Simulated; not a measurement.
**BSiC (doublet): one geometry, many settings at a displaced geometry (v1)**

Aim: run BSiC (doublet) at one geometry under a spread of methods and options, and see what each costs and gives.

Computed with an electronic-structure code, Gaussian basis. Level: the settings change from run to run.

22 further runs of the same task are left out: 10 that didn't finish, 12 set aside as unsound or not needed.

### Step 1. The system

The geometry is a PBE0/def2-TZVP stationary point (not a proven minimum) with its atoms shifted at random (size 0.040 Å).

3 atoms, charge 0, spin multiplicity 2.

Atoms are counted from 1 here; the program's logs count them from 0.

Bond lengths: B1–C2 1.359 Å, C2–Si3 1.636 Å. Angles: B1–C2–Si3 176.8°.

### Step 2. CCSD/STO-3G

Input file in.yaml:

```yaml
crystal:
  periodic: [false, false, false]
  atoms:
    - {symbol: B, position_ang: [-0.015433, -0.009008, -1.450494]}
    - {symbol: C, position_ang: [-0.016266, -0.025151, -0.091647]}
    - {symbol: Si, position_ang: [0.031698, 0.034159, 1.542140]}
basis:
  gaussian: {orbitals: STO-3G}
magnetization: {spin_polarized: false, initial_magnetization: 1}
hamiltonian: {xc: {name: B3LYP}}
correlation: {method: ccsd, electrons: outside_noble_gas}
```

Command:

```bash
$ dft run in.yaml --threads 1 --pin off --events-out ev --progress --plain --max-ram 2393MiB
```

What it wrote (excerpt; [...] marks lines left out):

```text
Functional definition: B3LYP
  name "B3LYP"
  cite "Stephens, Devlin, Chabalowski & Frisch, J. Phys. Chem. 98, 11623 (1994) doi:10.1021/j100096a001"
  cite "Becke, Phys. Rev. A 38, 3098 (1988) doi:10.1103/PhysRevA.38.3098"
  cite "Lee, Yang & Parr, Phys. Rev. B 37, 785 (1988) doi:10.1103/PhysRevB.37.785"
  cite "Vosko, Wilk & Nusair, Can. J. Phys. 58, 1200 (1980) doi:10.1139/p80-159"
[...]
223 factors; integrals over basis functions are off by at most 6.1e-5 eV
[...]
mean field -9471.48701666 eV, -348.0707278579 hartree, gradient 5.8e-6 eV, S^2 0.750000; 0 other end points of the search recorded, 0 dependent functions left out
[...]
7 core orbitals not correlated: weight in the atoms' cores, before any rotation towards them, 0.999 or more for the frozen orbitals, at most 0.000 for the correlated occupied ones
reference -9445.77187401 eV, -347.1257137956 hartree; 6, 5 occupied and 6, 7 virtual orbitals, 223 factors
second order -4.62176706 eV of doubles, -0.18902231 eV of singles
cycle   1  -4.28710673 eV  change    5.1e-1 eV  update   1.4e-1
[...]
cycle  14  -4.75524084 eV  change   -4.9e-6 eV  update   9.5e-6
Total energy: -9450.52711485 eV, -347.3004656735 hartree
```

Wall time 1.1 s (1 thread of Arm Neoverse V1, shared host).

From the report: correlation -4.7552 eV; T1 0.030; largest double amplitude 0.09. The orbitals are Kohn-Sham ones, so correlation energy and T1 don't compare with those on Hartree-Fock orbitals.

### Step 3. NEVPT2(1,5)/def2-SVP

in.yaml, as its differences from that of step 2:

```diff
@@ -7,5 +7,4 @@
 basis:
-  gaussian: {orbitals: STO-3G}
+  gaussian: {orbitals: def2-SVP}
 magnetization: {spin_polarized: false, initial_magnetization: 1}
-hamiltonian: {xc: {name: B3LYP}}
-correlation: {method: ccsd, electrons: outside_noble_gas}
+correlation: {method: sc_nevpt2, electrons: outside_noble_gas, active_space: {window: {electrons: 1, orbitals: 5}}}
```

Same command.

What it wrote (excerpt; [...] marks lines left out):

```text
Functional definition: HF
  name "HF"
  cite "Fock, Z. Phys. 61, 126 (1930) doi:10.1007/BF01340294"
  parent pbe
[...]
456 factors; integrals over basis functions are off by at most 1.3e-3 eV
[...]
mean field -9555.77762325 eV, -351.1683505156 hartree, gradient 4.8e-6 eV, S^2 0.750000; 5 other end points of the search recorded, 0 dependent functions left out
reference -9555.77762325 eV, -351.1683505156 hartree; 13, 12 occupied and 33, 34 virtual orbitals, 456 factors
state -9555.77762325 eV, -351.1683505156 hartree
state -9555.77762325 eV, -351.1683505156 hartree; corrected -9562.33405277 eV, -351.4092948565 hartree
WARN: 4 active orbitals are nearly empty or full. The corrections depend on them more than the energy does, and are more stable in an active space without them
Total energy: -9562.33405277 eV, -351.4092948565 hartree
```

Run time: 3 s. Hardware: 1 thread of Arm Neoverse V1, shared host.

From the report: 3 determinants; active occupations 1.00, 0.00, 0.00, 0.00, 0.00. The report marks this result as in doubt.

### Step 4. CCSD(T) on UHF/cc-pVDZ

Input file in.yaml:

```yaml
crystal:
  periodic: [false, false, false]
  atoms:
    - {symbol: B, position_ang: [-0.015433, -0.009008, -1.450494]}
    - {symbol: C, position_ang: [-0.016266, -0.025151, -0.091647]}
    - {symbol: Si, position_ang: [0.031698, 0.034159, 1.542140]}
basis:
  gaussian: {orbitals: cc-pVDZ}
magnetization: {spin_polarized: true, initial_magnetization: 1}
hamiltonian: {pseudopotentials: {relativity: none}}
correlation: {method: ccsd_t, electrons: outside_noble_gas}
scf: {omitted_lower_state_checks: [cluster_reference]}
```

Same command.

What it wrote (excerpt; [...] marks lines left out):

```text
Functional definition: HF
  name "HF"
  cite "Fock, Z. Phys. 61, 126 (1930) doi:10.1007/BF01340294"
  parent pbe
[...]
453 factors; integrals over basis functions are off by at most 9.1e-4 eV
[...]
mean field -9559.92123423 eV, -351.3206254105 hartree, gradient 1.7e-6 eV, S^2 0.995844; 10 other end points of the search recorded, 0 dependent functions left out
7 core orbitals not correlated: weight in the atoms' cores, before any rotation towards them, 1.000 or more for the frozen orbitals, at most 0.000 for the correlated occupied ones
reference -9559.92123423 eV, -351.3206254105 hartree; 6, 5 occupied and 33, 34 virtual orbitals, 453 factors
second order -6.57209505 eV of doubles, -0.00000000 eV of singles
cycle   1  -6.80732890 eV  change   -2.4e-1 eV  update   1.0e-1
[...]
cycle  13  -7.26871143 eV  change   -5.1e-6 eV  update   1.2e-5
perturbative correction -0.46337352 eV, -0.0170286627 hartree
Total energy: -9567.65331918 eV, -351.6047742914 hartree
Checks for a lower state left out: cluster_reference
```

Wall time 2.7 s (1 thread of Arm Neoverse V1, shared host).

From the report: ⟨S²⟩ of the determinant 0.996 (pure doublet: 0.75); correlation -7.7321 eV; T1 0.046; largest double amplitude 0.07.

### Step 5. MP2 on ROHF/cc-pVDZ

Input file in.yaml:

```yaml
crystal:
  periodic: [false, false, false]
  atoms:
    - {symbol: B, position_ang: [-0.015433, -0.009008, -1.450494]}
    - {symbol: C, position_ang: [-0.016266, -0.025151, -0.091647]}
    - {symbol: Si, position_ang: [0.031698, 0.034159, 1.542140]}
basis:
  gaussian: {orbitals: cc-pVDZ}
magnetization: {spin_polarized: false, initial_magnetization: 1}
correlation: {method: mp2, electrons: valence}
output: {forces: true}
```

The command is unchanged.

What it wrote (excerpt; [...] marks lines left out):

```text
Functional definition: HF
  name "HF"
  cite "Fock, Z. Phys. 61, 126 (1930) doi:10.1007/BF01340294"
  parent pbe
[...]
453 factors; integrals over basis functions are off by at most 9.1e-4 eV
[...]
mean field -9559.75794906 eV, -351.3146247912 hartree, gradient 9.3e-7 eV, S^2 0.750000; 5 other end points of the search recorded, 0 dependent functions left out
[...]
7 core orbitals not correlated: weight in the atoms' cores, before any rotation towards them, 1.000 or more for the frozen orbitals, at most 0.000 for the correlated occupied ones
reference -9559.75794906 eV, -351.3146247912 hartree; 6, 5 occupied and 33, 34 virtual orbitals, 453 factors
second order -6.84071355 eV of doubles, -0.02982933 eV of singles
[...]
Total energy: -9566.62849194 eV, -351.5671125851 hartree
Atom 0 at    -0.015433    -0.009008    -1.450494 Å, force    -0.001550     0.018767    -1.951290 eV/Å
Atom 1 at    -0.016266    -0.025151    -0.091647 Å, force    -0.084001    -0.123707    -1.040588 eV/Å
Atom 2 at     0.031698     0.034159     1.542140 Å, force     0.085550     0.104940     2.991878 eV/Å
Dipole moment:     0.005301     0.008308     0.019747 e Å
```

Run time: 2.3 s. Hardware: 1 thread of Arm Neoverse V1, shared host.

### Step 6. CCSD on UHF/cc-pVDZ

in.yaml, as its differences from that of step 5:

```diff
@@ -8,4 +8,4 @@
   gaussian: {orbitals: cc-pVDZ}
-magnetization: {spin_polarized: false, initial_magnetization: 1}
-correlation: {method: mp2, electrons: valence}
-output: {forces: true}
+magnetization: {spin_polarized: true, initial_magnetization: 1}
+correlation: {method: ccsd, electrons: outside_noble_gas, diis_vectors: 12}
+scf: {omitted_lower_state_checks: [cluster_reference]}
```

Same command.

What it wrote (excerpt; [...] marks lines left out):

```text
Functional definition: HF
  name "HF"
  cite "Fock, Z. Phys. 61, 126 (1930) doi:10.1007/BF01340294"
  parent pbe
[...]
453 factors; integrals over basis functions are off by at most 9.1e-4 eV
[...]
mean field -9559.92123423 eV, -351.3206254105 hartree, gradient 1.7e-6 eV, S^2 0.995844; 10 other end points of the search recorded, 0 dependent functions left out
7 core orbitals not correlated: weight in the atoms' cores, before any rotation towards them, 1.000 or more for the frozen orbitals, at most 0.000 for the correlated occupied ones
reference -9559.92123423 eV, -351.3206254105 hartree; 6, 5 occupied and 33, 34 virtual orbitals, 453 factors
second order -6.57209505 eV of doubles, -0.00000000 eV of singles
cycle   1  -6.80732890 eV  change   -2.4e-1 eV  update   1.0e-1
[...]
cycle  13  -7.26870418 eV  change   -5.7e-6 eV  update   9.6e-6
Total energy: -9567.18993840 eV, -351.5877453620 hartree
Checks for a lower state left out: cluster_reference
```

Wall time 2.4 s (1 thread of Arm Neoverse V1, shared host).

From the report: ⟨S²⟩ of the determinant 0.996 (pure doublet: 0.75); correlation -7.2687 eV; T1 0.046; largest double amplitude 0.07.

### Step 7. CCSD on ROHF/6-31G*

Input file in.yaml:

```yaml
crystal:
  periodic: [false, false, false]
  atoms:
    - {symbol: B, position_ang: [-0.015433, -0.009008, -1.450494]}
    - {symbol: C, position_ang: [-0.016266, -0.025151, -0.091647]}
    - {symbol: Si, position_ang: [0.031698, 0.034159, 1.542140]}
basis:
  gaussian: {orbitals: "6-31G*"}
magnetization: {spin_polarized: false, initial_magnetization: 1}
correlation: {method: ccsd, electrons: outside_noble_gas}
```

The command is unchanged.

What it wrote (excerpt; [...] marks lines left out):

```text
Functional definition: HF
  name "HF"
  cite "Fock, Z. Phys. 61, 126 (1930) doi:10.1007/BF01340294"
  parent pbe
[...]
450 factors; integrals over basis functions are off by at most 1.2e-3 eV
[...]
mean field -9559.17126197 eV, -351.2930644385 hartree, gradient 4.0e-6 eV, S^2 0.750000; 6 other end points of the search recorded, 0 dependent functions left out
[...]
determinant -9559.17126197 eV, -351.2930644385 hartree, with singles and doubles -9566.51813910 eV, -351.5630571930 hartree
determinant -9557.25809503 eV, -351.2227568500 hartree, with singles and doubles -9564.40061101 eV, -351.4852394710 hartree
determinant -9557.25389297 eV, -351.2226024272 hartree, with singles and doubles -9564.39897851 eV, -351.4851794777 hartree
7 core orbitals not correlated: weight in the atoms' cores, before any rotation towards them, 1.000 or more for the frozen orbitals, at most 0.000 for the correlated occupied ones
reference -9559.17126197 eV, -351.2930644385 hartree; 6, 5 occupied and 36, 37 virtual orbitals, 450 factors
second order -6.78945529 eV of doubles, -0.02943226 eV of singles
cycle   1  -7.34771831 eV  change   -8.4e-4 eV  update   2.1e-3
[...]
cycle   9  -7.34945738 eV  change    4.1e-6 eV  update   8.5e-6
Total energy: -9566.52071935 eV, -351.5631520156 hartree
```

Run time: 3.5 s. Hardware: 1 thread of Arm Neoverse V1, shared host.

From the report: correlation -7.3495 eV; T1 0.034; largest double amplitude 0.07.

### Step 8. The runs in one table

 † marks a result that the program doubts.

| level | correlated | functions | energy (eV) | time |
| --- | --- | --- | --- | --- |
| CCSD/STO-3G (on B3LYP orbitals) | outside noble gas | 19 | -9450.5271 | 1.1 s |
| NEVPT2(1,5)/def2-SVP † | outside noble gas | 46 | -9562.3341 | 3 s |
| CCSD(T) on UHF/cc-pVDZ | outside noble gas | 46 | -9567.6533 | 2.7 s |
| MP2 on ROHF/cc-pVDZ | valence | 46 | -9566.6285 | 2.3 s |
| CCSD on UHF/cc-pVDZ | outside noble gas | 46 | -9567.1899 | 2.4 s |
| CCSD on ROHF/6-31G* | outside noble gas | 49 | -9566.5207 | 3.5 s |

### Step 9. Summary of results

```
quantity                                   value
    runs                                       6
quickest  CCSD/STO-3G (on B3LYP orbitals), 1.1 s
 slowest              CCSD on ROHF/6-31G*, 3.5 s
```

What this shows: Total energies in different bases, with other cores or another treatment of relativity can't be set against each other. CCSD on ROHF/6-31G* took 3 times as long as CCSD/STO-3G (on B3LYP orbitals); the jobs differ in more than the method.
